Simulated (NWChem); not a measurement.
# OH (SMILES [OH]) at 6 levels

Aim: a comparison of 6 runs (UHF/STO-3G, UHF/3-21G, UPBE0/def2-TZVP, UPBE0/def2-SVP, U-r2SCAN/def2-SVPD, UPBE0/aug-cc-pVTZ) of OH. 

The results are computed with NWChem 7.3.0.

8 further runs of the same task are left out: 8 set aside as unsound or not needed. Runs told in other sessions of the task aren't counted.

**What is known from experiment.**

The best established values for the free radical concern the A ²Σ⁺–X ²Π transition. Comb-referenced laser-induced fluorescence on a cold molecular beam puts the v = 0 origin of A at 971954529.2 MHz for ¹⁶OH and at 973940524.8 MHz for ¹⁶OD, the latter with errors of 0.021 and 0.062 MHz [1]. These are origins of an effective Hamiltonian written in N². The stretch is softer in A than in X, so zero-point energy lowers the origin by roughly 280 cm⁻¹ in OH and 200 cm⁻¹ in OD relative to the difference between the potential minima.

For OD, a fit to earlier term values gives 32528.873 cm⁻¹, counted from the lowest X level [2]. This is about 42 cm⁻¹ above the beam value because the zero of energy differs.

The rotational constants of A (v = 0) are 508601.5809 ± 0.0053 MHz for OH and 271124.841 ± 0.013 MHz for OD [1]. For X (v = 0), a global fit from earlier work gives 555661.4693 and 296158.6891 MHz [1], while another set based on earlier data has 18.5504 and 9.8831 cm⁻¹ [2]. The two OH values differ by about 0.016 cm⁻¹, probably through the form of the Hamiltonian. The spin-orbit constant of X in OH, also from earlier data, is −139.0746 cm⁻¹ [2].

Hyperfine constants of A (v = 0) come from fits that join the beam lines to earlier splittings. For the proton, b_F is 772.077 ± 0.026 MHz and c is 161.732 ± 0.068 MHz; for the deuteron they are 118.468 ± 0.020 and 24.863 ± 0.056 MHz, with eQq₀ = 0.277 ± 0.026 MHz [1]. The ratios of H to D, near 6.5, are those expected from the nuclear moments.

The D ²Σ⁻ state was measured by vacuum-ultraviolet Fourier-transform absorption in discharges through water vapour and helium. Counted from the lowest X level, its v = 0 and v = 1 origins are 81798.3457 ± 0.0084 and 84361.745 ± 0.033 cm⁻¹ in OH, and 81904.8700 ± 0.0092 and 83813.5024 ± 0.0059 cm⁻¹ in OD [2]. The vibrational intervals are thus 2563.40 and 1908.63 cm⁻¹. In OD, B is 8.22893 ± 0.00045 cm⁻¹ for v = 0 and 8.0568 ± 0.0059 cm⁻¹ for v = 1 [2].

Matrix values are less direct. The OH stretch lies at 3548.5 cm⁻¹ in irradiated, carbon-doped solid argon at 10 K [4]. A harmonic frequency for the free radical should be roughly 190 cm⁻¹ higher, mostly through anharmonicity, with some 20 cm⁻¹ due to the matrix. In solid neon at 7 K, OH from photolysed trace water shows sharp lines at 308 and 283 nm [3], which match the 0–0 and 1–0 bands of A–X.

The most doubtful value for structural comparison is B = 15.201 ± 0.014 cm⁻¹ for D (v = 0) in OH, a locally perturbed level fitted with higher-order terms [2]. It is about two per cent below what mass scaling from OD gives.

Sources

[1] "Precision spectra of $A\, ^2\Sigma^+,v'=0 \leftarrow X\, ^2\Pi_{3/2},v''=0,J''=3/2$ transitions in $^{16}$OH and $^{16}$OD" (2018, arXiv:1805.10194)
[2] "High-resolution one-photon absorption spectroscopy of the $D\,{}^2\Sigma^- \leftarrow X\,{}^2\Pi$ system of radical OH and OD" (2017, arXiv:1709.02509)
[3] "Can neutral and ionized PAHs be carriers of the UV extinction bump and the diffuse interstellar bands?" (2011, arXiv:1108.2972)
[4] "Laboratory experiments on the low temperature formation of carbonaceous grains in the ISM" (2017, arXiv:1710.08445)

The runs below aren't set against these values.

## (1) The structure to begin with

OH has 2 atoms, charge 0, and is taken as a doublet. SMILES: `[OH]`. The coordinates come from a PBE0-D4/def2-TZVP relaxation.

Bond lengths: O1–H2 0.973 Å.

## (2) Energy and gradient at UHF/STO-3G (run 1)

Input file geom.nw:

```
start geom
title "HO gradient"
memory 2200 mb
charge 0

geometry units angstroms noautosym nocenter noautoz
  O      0.415880    -0.133150     0.214550
  H     -0.415880     0.133150    -0.214550
end

basis spherical bse
  * library STO-3G
end

scf
  doublet
  uhf
  thresh 1e-08
  maxiter 80
end

task scf gradient
```

Started as:

```
$ nwchem geom.nw > geom.out
```

The log of the run:

```text
[...]
  functions       =     6
[...]
  wavefunction    = UHF
[...]
         Total SCF energy =    -74.362979596691
      One electron energy =   -112.081173004503
      Two electron energy =     33.367618853000
 Nuclear repulsion energy =      4.350574554812
                       Sz =      0.5000
                 Sz(Sz+1) =      0.7500
                      S^2 =      0.7533
[...]
                         UHF ENERGY GRADIENTS
    atom               coordinates                        gradient
                 x          y          z           x          y          z
   1 O       0.785899  -0.251617   0.405441   -0.043865   0.014044  -0.022630
   2 H      -0.785899   0.251617  -0.405441    0.043865  -0.014044   0.022630
[...]
```

It took 0.6 s on 1 thread of Intel Xeon Platinum 8259CL at 2.50GHz (Skylake/Cascade Lake), shared host; peak memory 0.1 GiB.

## (3) Energy and gradient at UHF/3-21G (run 2)

Input file ho.nw:

```
START ho
memory total 2200 mb

GEOMETRY noautosym nocenter noautoz
 O        0.415880      -0.133150       0.214550
 H       -0.415880       0.133150      -0.214550
END

BASIS spherical bse
 * library 3-21G
END

SCF
 nopen 1
 uhf
 thresh 1e-08
 maxiter 80
END

TASK scf gradient
```

Started as:

```
$ nwchem ho.nw > ho.out
```

The log of the run:

```text
[...]
  functions       =    11
[...]
  wavefunction    = UHF
[...]
         Total SCF energy =    -74.970089893858
      One electron energy =   -112.249360719471
      Two electron energy =     32.928696270801
 Nuclear repulsion energy =      4.350574554812
                       Sz =      0.5000
                 Sz(Sz+1) =      0.7500
                      S^2 =      0.7532
[...]
                         UHF ENERGY GRADIENTS
    atom               coordinates                        gradient
                 x          y          z           x          y          z
   1 O       0.785899  -0.251617   0.405441   -0.010006   0.003204  -0.005162
   2 H      -0.785899   0.251617  -0.405441    0.010006  -0.003204   0.005162
[...]
```

It took 0.67 s on 1 thread of Intel Xeon Platinum 8259CL at 2.50GHz (Skylake/Cascade Lake), shared host; peak memory 0.1 GiB.

Runs 3 to 4 aren't shown in full; the table further down has their settings and results.

## (4) Energy and gradient at U-r2SCAN/def2-SVPD (run 5)

Input file run.py:

```python
from ase import Atoms
from ase.calculators.nwchem import NWChem

atoms = Atoms(['O', 'H'], positions=[
    [0.415880, -0.133150, 0.214550],
    [-0.415880, 0.133150, -0.214550],
])

calc = NWChem(
    label='sp',
    theory='dft',
    memory='2200 mb',
    basis='def2-SVPD',
    basispar='spherical bse',
    dft={'xc': 'r2scan', 'mult': '2', 'grid': 'xfine', 'convergence': 'energy 1e-08', 'iterations': '100', 'mulliken': None},
)
atoms.calc = calc

forces = atoms.get_forces()
print("Total energy (eV):", round(atoms.get_potential_energy(), 6))
print("forces (eV/A):")
for s, f in zip(atoms.symbols, forces):
    print(f"{s:2s} {f[0]:10.5f} {f[1]:10.5f} {f[2]:10.5f}")
```

Started as:

```
$ export ASE_NWCHEM_COMMAND="nwchem PREFIX.nwi > PREFIX.nwo"
$ python run.py
```

The log of the run:

```text
Total energy (eV): -2058.33688
forces (eV/A):
O     0.16429   -0.05260    0.08474
H    -0.16429    0.05260   -0.08474
```

The calculator wrote sp.nwi:

```
title "sp"

permanent_dir sp

scratch_dir sp

start sp

geometry units angstrom nocenter noautosym noautoz
  O  4.1588000000000003e-01 -1.3314999999999999e-01 2.1454999999999999e-01
  H  -4.1588000000000003e-01 1.3314999999999999e-01 -2.1454999999999999e-01
end

memory 2200 mb

basis spherical bse noprint
   * library def2-SVPD
end

dft
  xc r2scan
  mult 2
  grid xfine
  convergence energy 1e-08
  iterations 100
  mulliken
end

task dft gradient
```

sp.nwo:

```text
Northwest Computational Chemistry Package (NWChem) 7.3.0
             --------------------------------------------------------

           Job information
           ---------------

    nwchem branch   = 7.3.0
    use scalapack   = T
    input           = sp.nwi
    prefix          = sp.
    data base       = sp/sp.db
    status          = startup
    nproc           =        1

           Memory information
           ------------------

    heap     =     72089600 doubles =      550.0 Mbytes
    stack    =     72089597 doubles =      550.0 Mbytes
    global   =    144179200 doubles =     1100.0 Mbytes (distinct from heap & stack)
    total    =    288358397 doubles =     2200.0 Mbytes
    verify   = yes
    hardfail = no

[... 88 lines left out ...]
          Convergence on energy requested:  1.00D-08
[... 22 lines left out ...]
          Convergence Information
[... 30 lines left out ...]
 1-e energy   =    -111.849275
[... 56 lines left out ...]
      One electron energy =     -112.457726838202
[... 8 lines left out ...]
                    DFT Final Alpha Molecular Orbital Analysis
[... 554 lines left out ...]
          Convergence on gradient requested:  5.00D-04
[... 23 lines left out ...]
          total energy or number of iterations.
[... 18 lines left out ...]
                            NWChem DFT Gradient Module
                            --------------------------

                                        sp

  charge          =   0.00
  wavefunction    = open shell

                         DFT ENERGY GRADIENTS

    atom               coordinates                        gradient
                 x          y          z           x          y          z
   1 O       0.785899  -0.251617   0.405441   -0.003195   0.001023  -0.001648
   2 H      -0.785899   0.251617  -0.405441    0.003195  -0.001023   0.001648

                 ----------------------------------------
                 |  Time  |  1-e(secs)   |  2-e(secs)   |
                 ----------------------------------------
                 |  CPU   |       0.00   |       0.11   |
                 ----------------------------------------
                 |  WALL  |       0.00   |       0.11   |
                 ----------------------------------------

 Task  times  cpu:        5.9s     wall:        5.9s
 Total times  cpu:        5.9s     wall:        5.9s
```

Wall time 7.2 s (1 thread of Intel Xeon Platinum 8259CL at 2.50GHz (Skylake/Cascade Lake), shared host); peak memory 0.11 GiB.

## (5) Energy and forces at UPBE0/aug-cc-pVTZ (run 6)

Input file work.nw:

```
start work
title "HO PBE0"
memory 2200 mb
geometry units angstroms noautosym nocenter noautoz
  O        0.415880      -0.133150       0.214550
  H       -0.415880       0.133150      -0.214550
end
basis spherical bse
  O library aug-cc-pVTZ
  H library aug-cc-pVTZ
end
dft
  xc pbe0
  mult 2
  grid xfine
  convergence energy 1e-08
  iterations 100
  mulliken
  noprint "final vectors analysis"
end
task dft gradient
```

Started as:

```
$ nwchem work.nw > work.out
```

The log of the run:

```text
[...]
          Wavefunction type:  spin polarized.
          No. of atoms     :     2
          No. of electrons :     9
[...]
          Charge           :     0
          Spin multiplicity:     2
[...]
          AO basis - number of functions:    69
[...]
              XC Information
              --------------
                         PBE0 Method XC Functional
                     Hartree-Fock (Exact) Exchange  0.250
          PerdewBurkeErnzerhof Exchange Functional  0.750
            Perdew 1991 LDA Correlation Functional  1.000 local
           PerdewBurkeErnz. Correlation Functional  1.000 non-local
[...]
 d= 0,ls=0.0,diis     1    -75.6684490493 -8.00D+01  1.76D-03  6.37D-02     1.9
[...]
 d= 0,ls=0.0,diis     8    -75.6856405035 -5.30D-09  4.96D-07  3.83D-09    12.7
[...]
         Total DFT energy =      -75.685640503536
      One electron energy =     -112.608350570852
           Coulomb energy =       41.376165602015
    Exchange-Corr. energy =       -8.804030089510
 Nuclear repulsion energy =        4.350574554812
[...]
      Total Density - Mulliken Population Analysis
     ---------------------------------------------
    Atom       Charge   Shell Charges
 -----------   ------   -------------------------------------------------------
    1 O    8     8.24   1.94  0.26  1.04  0.68  0.05  1.23  1.94  1.03  0.06  0.00  0.01 -0.00  0.00  0.00
    2 H    1     0.76   0.26  0.38  0.01 -0.00  0.02  0.05  0.02  0.01  0.01
[...]
      <S2> =      0.7529 (Exact =     0.7500)
[...]
  wavefunction    = open shell
                         DFT ENERGY GRADIENTS
    atom               coordinates                        gradient
                 x          y          z           x          y          z
   1 O       0.785899  -0.251617   0.405441    0.000987  -0.000316   0.000509
   2 H      -0.785899   0.251617  -0.405441   -0.000987   0.000316  -0.000509
[...]
```

Run time: 17 s. Hardware: 1 thread of Intel Xeon Platinum 8259CL at 2.50GHz (Skylake/Cascade Lake), shared host; peak memory 0.12 GiB.

## (6) The series

| run | level | iteration cap | module | energy (Eh) | dipole moment (D) | ⟨S²⟩ | largest force (eV/Å) | wall time |
| --- | --- | --- | --- | --- | --- | --- | --- | --- |
| 1 | UHF/STO-3G | 80 | scf | -74.362980 | 1.27 | 0.753 | 2.639 | 0.6 s |
| 2 | UHF/3-21G | 80 | scf | -74.970090 | 1.99 | 0.753 | 0.602 | 0.67 s |
| 3 | UPBE0/def2-TZVP | 100 | dft | -75.685549 | – | 0.753 | 0.002 | 6.3 s |
| 4 | UPBE0/def2-SVP | 100 | dft | -75.587679 | 1.74 | 0.752 | 0.167 | 3.3 s |
| 5 | U-r2SCAN/def2-SVPD | 100 | dft | -75.642486 | 1.67 | 0.753 | 0.192 | 7.2 s |
| 6 | UPBE0/aug-cc-pVTZ | 100 | dft | -75.685641 | 1.65 | 0.753 | 0.059 | 17 s |

## (7) Summary of results

| quantity | value |
| --- | --- |
| run 6: total energy | -75.68564 Eh |
| run 6: dipole moment | 1.65 D |
| run 6: ⟨S²⟩ | 0.753 |
| run 6: largest force on an atom | 0.059 eV/Å |

**Reading.** Over runs 1, 2, 4, 5, 6 the dipole moment (its size) runs from 1.27 D (UHF/STO-3G) to 1.99 D (UHF/3-21G). Totals of different functionals can't be ranked against each other. In run 1 the basis is minimal, so the values are rough. All runs together took 35 s, the longest 17 s.
